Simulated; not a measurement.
# AlO+ (quintet): correlated methods under varied settings

What do other methods and options give for AlO+ (quintet) at this geometry, and how long do they take?

Method: the settings change from run to run; program: unnamed code, Gaussian basis.

20 further runs of the same task are left out: 4 for a known fault of the program, 5 that didn't finish, 11 set aside as unsound or not needed.

## (1) The system

The geometry is a PBE0/def2-TZVP stationary point (not a proven minimum) of the parent state, kept for this charge and spin.

2 atoms, charge 1, spin multiplicity 5.

Atoms are counted from 1 here; the program's logs count them from 0.

Bond lengths: Al1–O2 1.733 Å.

## (2) BCCD(T)/6-31G

in.yaml reads:

```yaml
crystal:
  periodic: [false, false, false]
  atoms:
    - {symbol: Al, position_ang: [0.000000, 0.000000, 0.000000]}
    - {symbol: O, position_ang: [0.000000, 0.000000, 1.732900]}
basis:
  gaussian: {orbitals: 6-31G}
total_charge: 1
magnetization: {spin_polarized: true, initial_magnetization: 4}
hamiltonian: {xc: {name: r2SCAN}}
correlation: {method: bccd_t, electrons: outside_noble_gas}
```

Command:

```bash
$ dft run in.yaml --threads 1 --pin off --events-out ev --progress --plain --max-ram 2393MiB
```

Output, cut to the lines that bear on the results:

```text
Functional definition: r2SCAN
  name "r2SCAN"
  cite "Furness, Kaplan, Ning, Perdew & Sun, J. Phys. Chem. Lett. 11, 8208 (2020) doi:10.1021/acs.jpclett.0c02405"
  cite "Furness, Kaplan, Ning, Perdew & Sun, J. Phys. Chem. Lett. 11, 9248 (2020) doi:10.1021/acs.jpclett.0c03077"
  parent r2scan
[...]
213 factors; integrals over basis functions are off by at most 1.5e-4 eV
[...]
mean field -8624.10715083 eV, -316.9300921631 hartree, gradient 7.2e-7 eV, S^2 6.003170; 6 other end points of the search recorded, 0 dependent functions left out
6 core orbitals not correlated: weight in the atoms' cores, before any rotation towards them, 1.000 or more for the frozen orbitals, at most 0.000 for the correlated occupied ones
reference -8605.72038479 eV, -316.2543909743 hartree; 6, 2 occupied and 10, 14 virtual orbitals, 213 factors
second order -1.47661429 eV of doubles, -0.06896400 eV of singles
cycle   1  -1.68715959 eV  change   -1.4e-1 eV  update   3.1e-2
[...]
cycle  12  -1.76629443 eV  change   -2.0e-6 eV  update   5.6e-6
perturbative correction -0.02226301 eV, -0.0008181506 hartree
Total energy: -8607.50894223 eV, -316.3201192479 hartree
```

Run time: 7.5 s. Hardware: 1 thread of Intel Xeon at 2.50GHz, shared host.

From the report: ⟨S²⟩ of the determinant 6.003 (pure quintet: 6.00); correlation -1.7886 eV; largest double amplitude 0.04.

## (3) HF/6-31G*

in.yaml reads:

```yaml
crystal:
  periodic: [false, false, false]
  atoms:
    - {symbol: Al, position_ang: [0.000000, 0.000000, 0.000000]}
    - {symbol: O, position_ang: [0.000000, 0.000000, 1.732900]}
basis:
  gaussian: {orbitals: "6-31G*"}
total_charge: 1
magnetization: {spin_polarized: false, initial_magnetization: 4}
hamiltonian: {xc: hf}
output: {forces: true, orbitals: {seedname: orbitals}}
```

The command is unchanged.

Output, cut to the lines that bear on the results:

```text
Functional definition: HF
  name "HF"
  cite "Fock, Z. Phys. 61, 126 (1930) doi:10.1007/BF01340294"
  parent pbe
[...]
290 factors; integrals over basis functions are off by at most 8.1e-4 eV
[...]
mean field -8606.49811665 eV, -316.2829720930 hartree, gradient 1.4e-5 eV, S^2 6.000000; 0 other end points of the search recorded, 0 dependent functions left out
[...]
reference -8606.49811665 eV, -316.2829720930 hartree; 12, 8 occupied and 22, 26 virtual orbitals, 290 factors
Total energy: -8606.49811665 eV, -316.2829720930 hartree
Atom 0 at     0.000000     0.000000     0.000000 Å, force    -0.000000    -0.000000    -6.815050 eV/Å
Atom 1 at     0.000000     0.000000     1.732900 Å, force     0.000000    -0.000000     6.815050 eV/Å
Dipole moment:    -0.000000     0.000000    -0.055290 e Å
```

It took 1.6 s on 1 thread of Intel Xeon at 2.50GHz, shared host.

## (4) CASSCF(6,5)/def2-SVPD

in.yaml reads:

```yaml
crystal:
  periodic: [false, false, false]
  atoms:
    - {symbol: Al, position_ang: [0.000000, 0.000000, 0.000000]}
    - {symbol: O, position_ang: [0.000000, 0.000000, 1.732900]}
basis:
  gaussian: {orbitals: def2-SVPD}
total_charge: 1
magnetization: {spin_polarized: false, initial_magnetization: 4}
correlation: {active_space: {window: {electrons: 6, orbitals: 5}, states: [{multiplicity: 5, weights: [0.5, 1, 1, 1]}]}}
accuracy: high
```

Same command.

Output:

```text
Functional definition: HF
  name "HF"
  cite "Fock, Z. Phys. 61, 126 (1930) doi:10.1007/BF01340294"
  parent pbe
  exchange = exact_x
  correlation = 0
780 factors; integrals over basis functions are off by at most 3.6e-9 eV
mean field evaluation 1: about -8601.9576 eV, gradient 1.4e1 eV
mean field evaluation 2: about -8602.0358 eV, gradient 1.4e1 eV
mean field evaluation 4: about -8603.0124 eV, gradient 1.4e0 eV
mean field evaluation 8: about -8603.0292 eV, gradient 2.4e-3 eV
mean field evaluation 16: about -8602.2615 eV, gradient 6.5e0 eV
mean field evaluation 32: about -8602.9222 eV, gradient 2.0e0 eV
mean field -8603.02920138 eV, -316.1554918082 hartree, gradient 2.9e-8 eV, S^2 6.000000; 6 other end points of the search recorded, 0 dependent functions left out
reference -8603.02920138 eV, -316.1554918082 hartree; 12, 8 occupied and 35, 39 virtual orbitals, 780 factors
state -8602.60788583 eV, -316.1400087472 hartree
state -8601.43616519 eV, -316.0969488079 hartree
state -8601.21579201 eV, -316.0888502430 hartree
state -8591.00770657 eV, -315.7137100223 hartree
Total energy: -8598.56103048 eV, -315.9912895562 hartree
```

Run time: 4.9 s. Hardware: 1 thread of Intel Xeon at 2.50GHz, shared host.

From the report: 5 determinants; active occupations (of the averaged states) 1.29, 1.29, 1.29, 1.14, 1.00.

## (5) BCCD(T) on ROHF/6-31++G**

in.yaml reads:

```yaml
crystal:
  periodic: [false, false, false]
  atoms:
    - {symbol: Al, position_ang: [0.000000, 0.000000, 0.000000]}
    - {symbol: O, position_ang: [0.000000, 0.000000, 1.732900]}
basis:
  gaussian: {orbitals: "6-31++G**"}
total_charge: 1
magnetization: {spin_polarized: false, initial_magnetization: 4}
correlation: {method: bccd_t, electrons: all, diis_vectors: 12}
output: {forces: true}
```

Launched as before.

Output, cut to the lines that bear on the results:

```text
Functional definition: HF
  name "HF"
  cite "Fock, Z. Phys. 61, 126 (1930) doi:10.1007/BF01340294"
  parent pbe
[...]
346 factors; integrals over basis functions are off by at most 6.5e-4 eV
[...]
mean field -8606.58845956 eV, -316.2862921335 hartree, gradient 2.0e-6 eV, S^2 6.000000; 9 other end points of the search recorded, 0 dependent functions left out
[...]
determinant -8606.58845956 eV, -316.2862921335 hartree, with singles and doubles -8610.37241477 eV, -316.4253499228 hartree
determinant -8605.32016305 eV, -316.2396830966 hartree, with singles and doubles -8609.06609024 eV, -316.3773433819 hartree
determinant -8605.10571551 eV, -316.2318022949 hartree, with singles and doubles -8608.83641940 eV, -316.3689031339 hartree
determinant -8603.74189719 eV, -316.1816828959 hartree, with singles and doubles -8607.76807310 eV, -316.3296421318 hartree
reference -8606.58845956 eV, -316.2862921335 hartree; 12, 8 occupied and 30, 34 virtual orbitals, 346 factors
second order -3.19963339 eV of doubles, -0.11474043 eV of singles
cycle   1  -3.81649020 eV  change   -3.1e-1 eV  update   1.6e-2
[...]
cycle  13  -3.83482983 eV  change   -6.0e-8 eV  update   3.4e-7
perturbative correction -0.05667157 eV, -0.0020826418 hartree
[...]
Total energy: -8610.47996096 eV, -316.4293021723 hartree
Atom 0 at     0.000000     0.000000     0.000000 Å, force     0.000000    -0.000000    -7.017286 eV/Å
Atom 1 at     0.000000     0.000000     1.732900 Å, force     0.000000     0.000000     7.017286 eV/Å
Dipole moment:    -0.000000    -0.000000    -0.018752 e Å
```

It took 31 s on 1 thread of Intel Xeon at 2.50GHz, shared host.

From the report: correlation -3.8915 eV; largest double amplitude 0.03.

## (6) All runs side by side

Where basis and cores are those of an earlier FCI/6-31G run (-8607.5479 eV), and the state is the same kind, the miss against it is given.

```csv
level,correlated,functions,energy (eV),from FCI (meV),time
BCCD(T)/6-31G (on r2SCAN orbitals),outside noble gas,22,-8607.5089,38.9,7.5 s
HF/6-31G*,,34,-8606.4981,,1.6 s
"CASSCF(6,5)/def2-SVPD (mean of several states)",,47,-8598.5610,,4.9 s
BCCD(T) on ROHF/6-31++G**,all,42,-8610.4800,,31 s
```

## (7) Results

| quantity | value |
| --- | --- |
| runs | 4 |
| quickest | HF/6-31G*, 1.6 s |
| slowest | BCCD(T) on ROHF/6-31++G**, 31 s |

In words: Total energies in different bases, with other cores or another treatment of relativity can't be set against each other. BCCD(T) on ROHF/6-31++G** took 19 times as long as HF/6-31G*; the jobs differ in more than the method. Cores frozen from Kohn-Sham orbitals shift the total energy.
